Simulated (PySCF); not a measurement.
**C3H6O (acetone) at PBE0/6-31G(d) (spherical functions)**

We compute the polarisability of C3H6O (acetone). Input form: a Python script.

Program for the calculation: PySCF 2.14.0.

4 further runs of the same task are left out: 4 that didn't finish.

**Experimental background.**

From NIST CCCBDB, for the gas: dipole moment 2.88 D; mean polarisability 42.31 bohr³.

The runs below are set against these values where they give the same quantity.

### 1 The molecule

C3H6O: 10 atoms, total charge 0, spin state singlet. SMILES: `CC(C)=O`. The shape is that of a PBE0-D4/def2-TZVP optimisation.

Bond lengths: C1–C2 1.506 Å, C2–C3 1.506 Å, C2–O4 1.206 Å, C1–H5 1.093 Å, C1–H6 1.094 Å, C1–H7 1.088 Å, C3–H8 1.094 Å, C3–H9 1.088 Å, C3–H10 1.093 Å. Some angles: C1–C2–C3 116.4°, C1–C2–O4 121.8°, C3–C2–O4 121.8°, C2–C1–H5 110.6°, C2–C1–H6 109.7°, C2–C1–H7 110.1°, C2–C3–H8 109.7°, C2–C3–H9 110.1°, C2–C3–H10 110.6°, H5–C1–H6 106.8°.

### 2 The response to a field at PBE0/6-31G(d) (spherical functions)

input.py

```python
import numpy
from pyscf import gto, dft
from pyscf.prop.polarizability import rks

molecule = gto.Mole()
molecule.atom = '''
C   -0.763500   0.843700  -0.605500
C    0.498000   0.046700  -0.400600
C    0.525100  -0.866200   0.797100
O    1.435000   0.134800  -1.154100
H   -1.637300   0.186500  -0.611300
H   -0.898500   1.540800   0.227000
H   -0.707800   1.399400  -1.539600
H   -0.233900  -1.646100   0.683600
H    1.506700  -1.325600   0.895800
H    0.276100  -0.314000   1.707400
'''
molecule.spin = 0
molecule.max_memory = 40
molecule.basis = '6-31g*'
molecule.verbose = 3
molecule.build()

mf = dft.RKS(molecule)
mf.xc = 'pbe0'
mf.grids.level = 4
mf.direct_scf_tol = 1e-08
mf.max_cycle = 60
mf.conv_tol = 1e-08
mf.kernel()

energy = mf.e_tot
print('E(%s) = %.9f' % ('PBE0', energy))
pol = rks.Polarizability(mf)
alpha = pol.polarizability()
print('isotropic polarizability %.4f bohr^3' % (numpy.trace(alpha) / 3))
alpha_w = pol.polarizability_with_freq(freq=0.0774)
```

The run is started by

```bash
$ OMP_NUM_THREADS=1 python input.py
```

Standard output:

```text
converged SCF energy = -192.923314358973
E(PBE0) = -192.923314359
isotropic polarizability 33.4619 bohr^3
```

Wall time 6.5 min (1 thread of Arm Neoverse V1, shared host); peak memory 0.39 GiB.

### 3 Outcome

At PBE0/6-31G* (spherical functions):

| quantity | value |
| --- | --- |
| total energy | -192.92331 Eh |
| dipole moment | 2.83 D |
| HOMO energy | -6.92 eV |
| LUMO energy | 0.03 eV |
| HOMO–LUMO gap | 6.94 eV |
| mean static polarisability | 33.5 bohr³ |
| mean polarisability at ω = 0.0774 Eh | 34.1 bohr³ |

Mulliken charges run from -0.62 on C1 to +0.44 on C2; they depend strongly on the basis. The measured dipole moment is 2.88 D (NIST CCCBDB); the computed value is 0.05 D (1.6 %) too low. The measured mean polarisability is 42.3 bohr³ (NIST CCCBDB); the computed value is 8.8 bohr³ (21 %) too low.
